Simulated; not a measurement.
# BH− (doublet): one geometry, many settings at distance B1–H2 = 1.005 Å, part 2 of 2

Gaussian basis; the settings change from run to run. The steps go on from the part before.

## (9) CCSDT on UHF/x2c-TZVPPall

File in.yaml:

```yaml
crystal:
  periodic: [false, false, false]
  atoms:
    - {symbol: B, position_ang: [0.000000, 0.000000, 0.000000]}
    - {symbol: H, position_ang: [0.000000, 0.000000, 1.005000]}
basis:
  gaussian: {orbitals: x2c-TZVPPall}
total_charge: -1
magnetization: {spin_polarized: true, initial_magnetization: 1}
correlation: {method: ccsdt, electrons: outside_noble_gas}
```

Started as:

```
$ dft run in.yaml --threads 1 --pin off --events-out ev --progress --plain --max-ram 2393MiB
```

What it wrote:

```text
Functional definition: HF
  name "HF"
  cite "Fock, Z. Phys. 61, 126 (1930) doi:10.1007/BF01340294"
  parent pbe
  exchange = exact_x
  correlation = 0
494 factors; integrals over basis functions are off by at most 2.2e-7 eV
mean field evaluation 1: about -681.4062 eV, gradient 9.6e0 eV
mean field evaluation 2: about -681.4058 eV, gradient 9.6e0 eV
mean field evaluation 4: about -682.6018 eV, gradient 1.2e0 eV
mean field evaluation 8: about -682.6357 eV, gradient 1.0e-3 eV
mean field evaluation 16: about -682.5259 eV, gradient 2.0e0 eV
mean field evaluation 32: about -682.6356 eV, gradient 3.5e-2 eV
mean field evaluation 64: about -681.4960 eV, gradient 4.5e-2 eV
mean field evaluation 96: about -681.6563 eV, gradient 1.2e0 eV
mean field evaluation 128: about -682.2482 eV, gradient 2.0e0 eV
mean field evaluation 160: about -675.1222 eV, gradient 5.0e0 eV
mean field evaluation 192: about -682.2021 eV, gradient 3.0e0 eV
mean field evaluation 224: about -682.7438 eV, gradient 1.4e-3 eV
mean field evaluation 256: about -682.4876 eV, gradient 1.5e0 eV
mean field evaluation 288: about -681.0361 eV, gradient 9.4e-1 eV
mean field evaluation 320: about -680.5311 eV, gradient 4.7e-2 eV
mean field evaluation 352: about -678.5162 eV, gradient 9.7e0 eV
mean field evaluation 384: about -679.2103 eV, gradient 8.4e-4 eV
mean field evaluation 416: about -681.4198 eV, gradient 2.0e0 eV
mean field evaluation 448: about -681.0359 eV, gradient 4.8e-3 eV
mean field evaluation 480: about -680.2379 eV, gradient 4.8e0 eV
mean field evaluation 512: about -679.8215 eV, gradient 2.7e0 eV
mean field evaluation 544: about -675.1069 eV, gradient 7.7e-1 eV
mean field evaluation 576: about -681.4923 eV, gradient 5.6e-1 eV
mean field evaluation 608: about -680.5313 eV, gradient 4.0e-3 eV
mean field evaluation 640: about -674.7982 eV, gradient 5.7e0 eV
mean field evaluation 672: about -682.6355 eV, gradient 5.7e-2 eV
mean field evaluation 704: about -682.5634 eV, gradient 9.7e-1 eV
mean field evaluation 736: about -682.7438 eV, gradient 1.8e-2 eV
mean field evaluation 768: about -682.6357 eV, gradient 3.1e-3 eV
mean field evaluation 800: about -674.4006 eV, gradient 4.6e0 eV
mean field evaluation 832: about -682.6355 eV, gradient 1.1e-1 eV
mean field evaluation 864: about -679.2103 eV, gradient 3.9e-4 eV
mean field evaluation 896: about -679.9459 eV, gradient 1.9e-1 eV
mean field -682.74379081 eV, -25.0903715321 hartree, gradient 1.9e-6 eV, S^2 1.175860; 18 other end points of the search recorded, 0 dependent functions left out
determinant -682.74379081 eV, -25.0903715321 hartree, with singles and doubles -685.59754478 eV, -25.1952450561 hartree
determinant -681.49607850 eV, -25.0445189503 hartree, with singles and doubles -684.51516648 eV, -25.1554683872 hartree
determinant -681.03593217 eV, -25.0276088847 hartree, with singles and doubles -684.38501980 eV, -25.1506855848 hartree
determinant -680.53126690 eV, -25.0090627778 hartree, with singles and doubles -683.47617468 eV, -25.1172861425 hartree
determinant -680.07305015 eV, -24.9922236228 hartree, with singles and doubles -682.71511840 eV, -25.0893178401 hartree
determinant -679.96239447 eV, -24.9881571015 hartree, with singles and doubles -682.84327003 eV, -25.0940273257 hartree
determinant -682.63567500 eV, -25.0863983490 hartree, with singles and doubles -685.68131457 eV, -25.1983235391 hartree
1 core orbitals not correlated: weight in the atoms' cores, before any rotation towards them, 1.000 or more for the frozen orbitals, at most 0.000 for the correlated occupied ones
reference -682.74379081 eV, -25.0903715321 hartree; 3, 2 occupied and 41, 42 virtual orbitals, 494 factors
second order -2.15775986 eV of doubles, -0.00000000 eV of singles
cycle   1  -2.52705310 eV  change   -3.7e-1 eV  update   6.1e-2
cycle   2  -2.78786292 eV  change   -2.6e-1 eV  update   3.7e-2
cycle   3  -2.82601362 eV  change   -3.8e-2 eV  update   2.5e-2
cycle   4  -2.88576666 eV  change   -6.0e-2 eV  update   2.1e-2
cycle   5  -2.92965129 eV  change   -4.4e-2 eV  update   1.4e-2
cycle   6  -2.94158288 eV  change   -1.2e-2 eV  update   8.0e-3
cycle   7  -2.95033162 eV  change   -8.7e-3 eV  update   6.4e-3
cycle   8  -2.95321488 eV  change   -2.9e-3 eV  update   5.6e-3
cycle   9  -2.95754220 eV  change   -4.3e-3 eV  update   5.1e-3
cycle  10  -2.97434534 eV  change   -1.7e-2 eV  update   4.1e-3
cycle  11  -2.97613645 eV  change   -1.8e-3 eV  update   2.7e-3
cycle  12  -2.97479532 eV  change    1.3e-3 eV  update   1.7e-3
cycle  13  -2.97407504 eV  change    7.2e-4 eV  update   6.5e-4
cycle  14  -2.97374160 eV  change    3.3e-4 eV  update   2.7e-4
cycle  15  -2.97396539 eV  change   -2.2e-4 eV  update   1.1e-4
cycle  16  -2.97388474 eV  change    8.1e-5 eV  update   5.6e-5
cycle  17  -2.97383502 eV  change    5.0e-5 eV  update   2.5e-5
cycle  18  -2.97383416 eV  change    8.6e-7 eV  update   1.1e-5
cycle  19  -2.97383338 eV  change    7.8e-7 eV  update   6.1e-6
cycle  20  -2.97383258 eV  change    8.0e-7 eV  update   3.6e-6
cycle  21  -2.97383157 eV  change    1.0e-6 eV  update   1.8e-6
cycle  22  -2.97383221 eV  change   -6.3e-7 eV  update   7.1e-7
cycle  23  -2.97383250 eV  change   -3.0e-7 eV  update   3.2e-7
cycle  24  -2.97383283 eV  change   -3.3e-7 eV  update   2.0e-7
Total energy: -685.71762364 eV, -25.1996578727 hartree
Relativity: scalar
```

Wall time 6 s (1 thread of Arm Neoverse V2, shared host).

From the report: ⟨S²⟩ of the determinant 1.176 (pure doublet: 0.75); correlation -2.9738 eV; T1 0.135; largest double amplitude 0.13.

## (10) CCSDT(Q) on UHF/pcseg-2

File in.yaml:

```yaml
crystal:
  periodic: [false, false, false]
  atoms:
    - {symbol: B, position_ang: [0.000000, 0.000000, 0.000000]}
    - {symbol: H, position_ang: [0.000000, 0.000000, 1.005000]}
basis:
  gaussian: {orbitals: pcseg-2}
total_charge: -1
magnetization: {spin_polarized: true, initial_magnetization: 1}
correlation: {method: ccsdt_q, electrons: outside_noble_gas, diis_vectors: 2}
scf: {lower_state_search: full}
output: {forces: true}
```

Same command.

What it wrote:

```text
Functional definition: HF
  name "HF"
  cite "Fock, Z. Phys. 61, 126 (1930) doi:10.1007/BF01340294"
  parent pbe
  exchange = exact_x
  correlation = 0
483 factors; integrals over basis functions are off by at most 2.3e-7 eV
mean field evaluation 1: about -681.1203 eV, gradient 9.6e0 eV
mean field evaluation 2: about -681.1215 eV, gradient 9.6e0 eV
mean field evaluation 4: about -682.3848 eV, gradient 1.2e0 eV
mean field evaluation 8: about -682.4195 eV, gradient 1.7e-3 eV
mean field evaluation 16: about -682.2937 eV, gradient 2.0e0 eV
mean field evaluation 32: about -682.4193 eV, gradient 4.1e-2 eV
mean field evaluation 64: about -681.3250 eV, gradient 2.9e-4 eV
mean field evaluation 96: about -680.4691 eV, gradient 2.3e-4 eV
mean field evaluation 128: about -682.4189 eV, gradient 2.1e-1 eV
mean field evaluation 160: about -681.3244 eV, gradient 1.7e-1 eV
mean field evaluation 192: about -679.8365 eV, gradient 1.6e0 eV
mean field evaluation 224: about -679.6062 eV, gradient 4.4e-4 eV
mean field evaluation 256: about -682.4078 eV, gradient 3.4e-1 eV
mean field evaluation 288: about -682.5188 eV, gradient 1.7e-2 eV
mean field evaluation 320: about -682.5187 eV, gradient 1.1e-1 eV
mean field evaluation 352: about -680.4691 eV, gradient 7.2e-4 eV
mean field evaluation 384: about -680.4576 eV, gradient 4.8e0 eV
mean field evaluation 416: about -678.1578 eV, gradient 9.7e0 eV
mean field evaluation 448: about -682.2582 eV, gradient 3.3e0 eV
mean field evaluation 480: about -681.3251 eV, gradient 4.6e-3 eV
mean field evaluation 512: about -680.4691 eV, gradient 4.8e-4 eV
mean field evaluation 544: about -676.4072 eV, gradient 4.8e-3 eV
mean field evaluation 576: about -675.6226 eV, gradient 8.1e-2 eV
mean field evaluation 608: about -681.3233 eV, gradient 2.3e-1 eV
mean field evaluation 640: about -680.4691 eV, gradient 8.9e-4 eV
mean field evaluation 672: about -677.0522 eV, gradient 3.1e-1 eV
mean field evaluation 704: about -680.4688 eV, gradient 5.5e-2 eV
mean field evaluation 736: about -679.1312 eV, gradient 3.2e0 eV
mean field evaluation 768: about -676.4072 eV, gradient 4.3e-4 eV
mean field evaluation 800: about -679.0308 eV, gradient 7.7e-4 eV
mean field evaluation 832: about -681.2002 eV, gradient 2.5e0 eV
mean field evaluation 864: about -682.5188 eV, gradient 1.6e-3 eV
mean field evaluation 896: about -682.4195 eV, gradient 2.7e-2 eV
mean field evaluation 928: about -680.4691 eV, gradient 1.3e-2 eV
mean field evaluation 960: about -680.0927 eV, gradient 3.4e0 eV
mean field evaluation 992: about -680.4691 eV, gradient 4.6e-3 eV
mean field evaluation 1024: about -682.0756 eV, gradient 2.4e0 eV
mean field evaluation 1056: about -682.4110 eV, gradient 3.2e-1 eV
mean field evaluation 1088: about -681.3197 eV, gradient 2.2e-1 eV
mean field evaluation 1120: about -680.3868 eV, gradient 1.6e0 eV
mean field evaluation 1152: about -679.1301 eV, gradient 6.0e-2 eV
mean field evaluation 1184: about -676.4072 eV, gradient 1.9e-4 eV
mean field evaluation 1216: about -679.0314 eV, gradient 1.0e-1 eV
mean field evaluation 1248: about -681.3253 eV, gradient 9.7e-3 eV
mean field -682.51884459 eV, -25.0821049107 hartree, gradient 3.3e-6 eV, S^2 1.161305; 21 other end points of the search recorded, 0 dependent functions left out
determinant -682.51884459 eV, -25.0821049107 hartree, with singles and doubles -685.25345668 eV, -25.1826000515 hartree
determinant -681.32499757 eV, -25.0382318421 hartree, with singles and doubles -684.24831649 eV, -25.1456618308 hartree
determinant -680.85606273 eV, -25.0209988045 hartree, with singles and doubles -684.11270578 eV, -25.1406782292 hartree
determinant -680.46908470 eV, -25.0067776243 hartree, with singles and doubles -683.16709095 eV, -25.1059275251 hartree
determinant -679.71621152 eV, -24.9791100453 hartree, with singles and doubles -682.25856611 eV, -25.0725398531 hartree
determinant -679.60623444 eV, -24.9750684620 hartree, with singles and doubles -682.37818234 eV, -25.0769356685 hartree
determinant -679.03076147 eV, -24.9539202206 hartree, with singles and doubles -680.95718766 eV, -25.0247150773 hartree
determinant -682.41945461 eV, -25.0784523963 hartree, with singles and doubles -685.32874318 eV, -25.1853667794 hartree
1 core orbitals not correlated: weight in the atoms' cores, before any rotation towards them, 1.000 or more for the frozen orbitals, at most 0.000 for the correlated occupied ones
reference -682.51884459 eV, -25.0821049107 hartree; 3, 2 occupied and 40, 41 virtual orbitals, 483 factors
second order -2.08015723 eV of doubles, -0.00000000 eV of singles
cycle   1  -2.42732965 eV  change   -3.5e-1 eV  update   6.0e-2
cycle   2  -2.66118468 eV  change   -2.3e-1 eV  update   3.6e-2
cycle   3  -2.70473814 eV  change   -4.4e-2 eV  update   2.5e-2
cycle   4  -2.76428683 eV  change   -6.0e-2 eV  update   2.0e-2
cycle   5  -2.78974497 eV  change   -2.5e-2 eV  update   1.4e-2
cycle   6  -2.81150221 eV  change   -2.2e-2 eV  update   9.6e-3
cycle   7  -2.81874385 eV  change   -7.2e-3 eV  update   7.0e-3
cycle   8  -2.82236725 eV  change   -3.6e-3 eV  update   5.9e-3
cycle   9  -2.82472131 eV  change   -2.4e-3 eV  update   5.5e-3
cycle  10  -2.82921243 eV  change   -4.5e-3 eV  update   5.1e-3
cycle  11  -2.83303765 eV  change   -3.8e-3 eV  update   4.6e-3
cycle  12  -2.83921927 eV  change   -6.2e-3 eV  update   4.1e-3
cycle  13  -2.84488899 eV  change   -5.7e-3 eV  update   3.3e-3
cycle  14  -2.84751216 eV  change   -2.6e-3 eV  update   2.6e-3
cycle  15  -2.84896290 eV  change   -1.5e-3 eV  update   2.0e-3
cycle  16  -2.84923708 eV  change   -2.7e-4 eV  update   1.5e-3
cycle  17  -2.84866711 eV  change    5.7e-4 eV  update   1.3e-3
cycle  18  -2.84774901 eV  change    9.2e-4 eV  update   1.2e-3
cycle  19  -2.84650388 eV  change    1.2e-3 eV  update   1.1e-3
cycle  20  -2.84548897 eV  change    1.0e-3 eV  update   9.5e-4
cycle  21  -2.84418421 eV  change    1.3e-3 eV  update   8.6e-4
cycle  22  -2.84264835 eV  change    1.5e-3 eV  update   7.5e-4
cycle  23  -2.84171318 eV  change    9.4e-4 eV  update   6.2e-4
cycle  24  -2.84110849 eV  change    6.0e-4 eV  update   5.5e-4
cycle  25  -2.84053623 eV  change    5.7e-4 eV  update   4.8e-4
cycle  26  -2.84020228 eV  change    3.3e-4 eV  update   4.1e-4
cycle  27  -2.84004141 eV  change    1.6e-4 eV  update   3.5e-4
cycle  28  -2.83997261 eV  change    6.9e-5 eV  update   2.8e-4
cycle  29  -2.84000295 eV  change   -3.0e-5 eV  update   2.1e-4
cycle  30  -2.84010147 eV  change   -9.9e-5 eV  update   1.6e-4
cycle  31  -2.84021396 eV  change   -1.1e-4 eV  update   1.2e-4
cycle  32  -2.84029072 eV  change   -7.7e-5 eV  update   9.6e-5
cycle  33  -2.84033494 eV  change   -4.4e-5 eV  update   8.5e-5
cycle  34  -2.84038309 eV  change   -4.8e-5 eV  update   8.0e-5
cycle  35  -2.84043550 eV  change   -5.2e-5 eV  update   7.5e-5
cycle  36  -2.84047845 eV  change   -4.3e-5 eV  update   7.1e-5
cycle  37  -2.84053722 eV  change   -5.9e-5 eV  update   6.7e-5
cycle  38  -2.84062496 eV  change   -8.8e-5 eV  update   6.1e-5
cycle  39  -2.84070043 eV  change   -7.5e-5 eV  update   5.2e-5
cycle  40  -2.84075803 eV  change   -5.8e-5 eV  update   4.1e-5
cycle  41  -2.84079143 eV  change   -3.3e-5 eV  update   3.0e-5
cycle  42  -2.84079959 eV  change   -8.2e-6 eV  update   2.2e-5
cycle  43  -2.84079500 eV  change    4.6e-6 eV  update   1.8e-5
cycle  44  -2.84078559 eV  change    9.4e-6 eV  update   1.5e-5
cycle  45  -2.84077714 eV  change    8.5e-6 eV  update   1.3e-5
cycle  46  -2.84077039 eV  change    6.7e-6 eV  update   1.2e-5
cycle  47  -2.84076079 eV  change    9.6e-6 eV  update   1.2e-5
cycle  48  -2.84074986 eV  change    1.1e-5 eV  update   1.1e-5
cycle  49  -2.84074049 eV  change    9.4e-6 eV  update   1.0e-5
cycle  50  -2.84072856 eV  change    1.2e-5 eV  update   9.9e-6
cycle  51  -2.84071456 eV  change    1.4e-5 eV  update   9.1e-6
cycle  52  -2.84070453 eV  change    1.0e-5 eV  update   8.2e-6
cycle  53  -2.84069537 eV  change    9.2e-6 eV  update   7.3e-6
cycle  54  -2.84068774 eV  change    7.6e-6 eV  update   6.0e-6
cycle  55  -2.84068471 eV  change    3.0e-6 eV  update   4.6e-6
cycle  56  -2.84068488 eV  change   -1.8e-7 eV  update   3.9e-6
cycle  57  -2.84068672 eV  change   -1.8e-6 eV  update   3.2e-6
cycle  58  -2.84068862 eV  change   -1.9e-6 eV  update   2.6e-6
cycle  59  -2.84069018 eV  change   -1.6e-6 eV  update   2.3e-6
cycle  60  -2.84069202 eV  change   -1.8e-6 eV  update   2.2e-6
cycle  61  -2.84069406 eV  change   -2.0e-6 eV  update   2.0e-6
cycle  62  -2.84069566 eV  change   -1.6e-6 eV  update   1.9e-6
cycle  63  -2.84069735 eV  change   -1.7e-6 eV  update   1.8e-6
cycle  64  -2.84069946 eV  change   -2.1e-6 eV  update   1.7e-6
cycle  65  -2.84070149 eV  change   -2.0e-6 eV  update   1.6e-6
cycle  66  -2.84070331 eV  change   -1.8e-6 eV  update   1.4e-6
cycle  67  -2.84070520 eV  change   -1.9e-6 eV  update   1.2e-6
cycle  68  -2.84070627 eV  change   -1.1e-6 eV  update   9.7e-7
cycle  69  -2.84070644 eV  change   -1.8e-7 eV  update   8.0e-7
cycle  70  -2.84070643 eV  change    1.5e-8 eV  update   6.6e-7
cycle  71  -2.84070618 eV  change    2.5e-7 eV  update   5.4e-7
cycle  72  -2.84070590 eV  change    2.7e-7 eV  update   4.6e-7
cycle  73  -2.84070558 eV  change    3.2e-7 eV  update   4.2e-7
cycle   1  -2.84070512 eV  update   3.6e-7
cycle   2  -2.84070485 eV  change    2.7e-7 eV  update   3.4e-7
cycle   3  -2.84070400 eV  change    8.5e-7 eV  update   3.0e-7
cycle   4  -2.84070356 eV  change    4.4e-7 eV  update   1.7e-7
cycle   5  -2.84070336 eV  change    2.0e-7 eV  update   1.2e-7
perturbative correction -0.00300506 eV, -0.0001104340 hartree
the calculation of the forces begins
Total energy: -685.36255301 eV, -25.1866092678 hartree
Atom 0 at     0.000000     0.000000     0.000000 Å, force     0.000000     0.000001    -8.256390 eV/Å
Atom 1 at     0.000000     0.000000     1.005000 Å, force    -0.000000    -0.000001     8.256390 eV/Å
Dipole moment:    -0.000000    -0.000004     0.655702 e Å
```

Run time: 92 s. Hardware: 1 thread of Arm Neoverse V2, shared host; peak memory 1 GiB.

From the report: ⟨S²⟩ of the determinant 1.161 (pure doublet: 0.75); correlation -2.8437 eV; T1 0.133; largest double amplitude 0.11.

## (11) The runs in one table

Where basis and cores are those of an earlier FCI/aug-cc-pVDZ run (-685.2811 eV), and the state is the same kind, the miss against it is given. † marks a result that the program doubts.

```
                                      level         correlated  functions  energy (eV)  from FCI (meV)    time
                   BCCD on ROHF/aug-cc-pVDZ            valence         32    -685.1626           118.5  0.72 s
                   NEVPT2(1,8)/def2-mTZVP †  outside noble gas         22    -683.9370                  0.09 s
                                 HF/pcseg-2                            44    -682.3556                  0.12 s
                      CCSDTQ on ROHF/STO-3G  outside noble gas          6    -666.5568                     3 s
                CCSDT(Q)/B on ROHF/def2-SVP                all         19    -683.6940                   1.4 s
                     MRCISD+Q(5,3)/def2-SVP            valence         19    -683.6767                  0.24 s
CCSDTQ on UHF/6-31G (beside a point charge)            valence         11    -687.0960                   1.4 s
                  CCSDT on UHF/x2c-TZVPPall  outside noble gas         45    -685.7176                     6 s
                    CCSDT(Q) on UHF/pcseg-2  outside noble gas         44    -685.3626                    92 s
```

## (12) Summary of results

The summary covers parts 1 to 2.

| quantity | value |
| --- | --- |
| runs | 9 |
| quickest | NEVPT2(1,8)/def2-mTZVP †, 0.09 s |
| slowest | CCSDT(Q) on UHF/pcseg-2, 92 s |

What this shows: Total energies in different bases, with other cores or another treatment of relativity can't be set against each other. CCSDT(Q) on UHF/pcseg-2 took 1023 times as long as NEVPT2(1,8)/def2-mTZVP †; the jobs differ in more than the method.
